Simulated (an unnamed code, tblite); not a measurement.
# Zinc-blende BP: properties by level of theory

Reference values: lattice constant a 4.525 Å (measured, static lattice: zero-point anharmonic expansion removed; as tabulated in Mejia-Rodriguez and Trickey (2018), arXiv:1807.09216); bulk modulus 176 GPa (measured, 0 K, zero-point effect removed, our sources range from 168 to 176; as tabulated in Goldzak et al. (2022), arXiv:2208.04865).

```json
[
 {"level (code)": "GFN1-xTB (tblite)", "equilibrium lattice constant a (Å)": "4.574", "bulk modulus (GPa)": "164"},
 {"level (code)": "r²SCAN+rVV10 (unnamed code)", "equilibrium lattice constant a (Å)": "___", "bulk modulus (GPa)": "___"},
 {"level (code)": "HSE06 (unnamed code)", "equilibrium lattice constant a (Å)": "4.524", "bulk modulus (GPa)": "175"},
 {"level (code)": "r²SCAN50 (unnamed code)", "equilibrium lattice constant a (Å)": "4.503", "bulk modulus (GPa)": "___"}
]
```

Task: What belongs in the gaps?

Result: 
- r²SCAN+rVV10 (unnamed code), equilibrium lattice constant a (Å): 4.531
- r²SCAN+rVV10 (unnamed code), bulk modulus (GPa): 171
- r²SCAN50 (unnamed code), bulk modulus (GPa): 187

Differences from the reference values (errors of the level alone only where the reference is corrected to a static lattice):

```csv
level,lattice constant a (%),bulk modulus (%)
GFN1-xTB,+1.08,-6.8
r²SCAN+rVV10,+0.13,-2.8
HSE06,-0.02,-0.6
r²SCAN50,-0.49,+6.2
```

Nearest: lattice constant a, HSE06 or r²SCAN+rVV10; bulk modulus, HSE06 or r²SCAN+rVV10, depending on the source of the reference.

Caveats: the method was fitted mainly to molecules (GFN1-xTB); the run uses a supercell at the zone centre in place of a k mesh (GFN1-xTB). The unnamed code's density-functional and Hartree–Fock values are scalar-relativistic unless marked +SOC, with PAW data made under PBE.

Differences are worked out from the printed values.

The computed numbers hold no vibrational or temperature effects.
